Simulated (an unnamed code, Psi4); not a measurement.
Molecule: formic acid, CH2O2, net charge 0, singlet state. SMILES: C(O)=O
Geometry: optimised at B3LYP-D3(BJ)/def2-TZVP (unnamed code).

B3LYP/6-311+G** beside other levels, property by property. Conventions: 6-311+G** with 5d; each state is the SCF solution reached for its charge and spin; six Cartesian d functions in 6-31G* and its kin unless marked 5d; UHF or UKS for open shells; valence correlation only; non-relativistic; atomisation electronic, to ground-state atoms; spin-orbit terms left out; no dispersion term unless named. CBS marks a two-point X^-3 extrapolation of the correlation energy; Hartree-Fock from the larger set. The bracket is a focal-point correction in the basis named. Ab initio and DFT rows: single points at B3LYP-D3(BJ) geometries (unnamed code), with unscaled harmonic terms from B3LYP/6-31G* at its own minima, enthalpies of formation by atomisation with measured atoms. Anions need diffuse functions, which STO-3G, LANL2DZ, def2-SVP, cc-pVDZ and Pople sets without + lack. Levels can end on unlike triplets. The protonated form has both O-H bonds turned towards each other, which is not its lowest conformer, so the proton affinities at every level are lower than those to the most stable ion. The radical left by C-H cleavage may not be in its lowest conformer either.

Measured values: G2/97 table in ASE (Curtiss et al.); NIST CCCBDB, as tabulated in the package chemicals; they hold spin-orbit and core effects, anharmonicity and other conformers. Coupled cluster (unnamed code) is a level with limits of its own, used here on species with T1 under 0.025 (0.045 for open shells) and stable references: (a) RI-MP2/CBS(aug-cc-pVTZ,aug-cc-pVQZ)+[CCSD(T)-MP2]/aug-cc-pVTZ; (b) RI-MP2/CBS(cc-pVTZ,cc-pVQZ)+[CCSD(T)-MP2]/cc-pVTZ; (c) CCSD(T)/CBS(cc-pVTZ,cc-pVQZ).

| property | B3LYP/6-311+G** (unnamed code) | B3LYP/STO-3G (unnamed code) | B3LYP/6-31G* (unnamed code) | wB97X-D/6-31G* (Psi4) | to compare with |
|---|---|---|---|---|---|
| vertical ionisation energy to the doublet (eV) | 11.54 | 8.75 | 11.27 | 11.33 | 11.65 coupled cluster (a) |
| proton affinity at O (heteroatom site), enthalpy at 298 K, to OC=[OH+] (kcal/mol) | 171.3 | 218.8 | 174.0 | 175.6 | 173.8 coupled cluster (b) |
| deprotonation enthalpy (C-H bond) at 298 K, to O=[C-]O + H+ (kcal/mol) | 377.2 | 486.8 | 400.5 | 401.4 | 378.3 coupled cluster (a) |
| C-H bond dissociation enthalpy at 298 K, to O=[C]O + H atom (kcal/mol) | 97.7 | 111.2 | 98.2 | 99.1 | 100.6 coupled cluster (a) |
| enthalpy of formation at 298 K (kcal/mol) | -82.7 | -80.3 | -83.3 | -86.0 | -90.5 measured |
| vertical triplet-singlet gap, E(triplet) - E(singlet) (eV) | 5.31 | 4.92 | 5.45 | 5.52 | 5.62 coupled cluster (a) |
| size of the dipole moment (D) | 1.49 | 1.08 | 1.43 | 1.46 | 1.41 measured |
| atomisation energy (kcal/mol) | 493.5 | 491.0 | 494.0 | 496.8 | 500.3 coupled cluster (c) |

As the rows show:
- vertical ionisation energy to the doublet: B3LYP/6-311+G** lies 0.11 eV below coupled cluster.
- proton affinity at O (heteroatom site), enthalpy at 298 K, to OC=[OH+]: B3LYP/6-311+G** lies 2.5 kcal/mol below coupled cluster.
- deprotonation enthalpy (C-H bond) at 298 K, to O=[C-]O + H+: B3LYP/6-311+G** lies 1.1 kcal/mol below coupled cluster.
- C-H bond dissociation enthalpy at 298 K, to O=[C]O + H atom: B3LYP/6-311+G** lies 2.9 kcal/mol below coupled cluster.
- enthalpy of formation at 298 K: B3LYP/6-311+G** lies 7.8 kcal/mol above the measured value.
- vertical triplet-singlet gap, E(triplet) - E(singlet): B3LYP/6-311+G** lies 0.31 eV below coupled cluster.
- size of the dipole moment: B3LYP/6-311+G** lies 0.08 D above the measured value.
- atomisation energy: B3LYP/6-311+G** lies 6.8 kcal/mol below coupled cluster.

The properties are those with a value to compare with, at most eight drawn at random. No case is left out for the size of its miss. Left out are saddle points of the reference geometry, anions that the best level run finds unbound, excited spin states, species near biochemistry, cases with under five habitual levels, runs that failed or whose electronic state is in doubt, and table entries that another table contradicts.
